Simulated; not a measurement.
In plane-wave PAW PBE, LaSi2 in the tetragonal phase (I4_1/amd; La on 4b, Si on 8e) relaxes to a = 4.342 Å, c = 13.851 Å. Its formation energy from the elements is -0.67 eV/atom, with no fitted shifts.

Electronic character: metallic (no gap).

Measured, for comparison: ΔH_f (eV/atom) -0.59 [room temperature; 298 K; as given in Amanda Wang, Ryan Kingsbury, Matthew McDermott et al., Scientific Reports (2021), doi:10.1038/s41598-021-94550-5] against -0.67. The calculation is for a static lattice.

The workflow started from a Materials Project entry (that database holds measured and hypothetical structures alike); the Crystallography Open Database files this formula in space group No. 141, but the cells were not matched. Whether it is the stable phase at ambient conditions was not checked. The PBE relaxation kept the symmetry of its start; whether a distortion lowers the energy is not shown. The references are the lowest solids computed at this level, not always the standard phases. Spin–orbit coupling is left out wherever it is not named.

Potentials: the earlier of the program's two PAW sets.
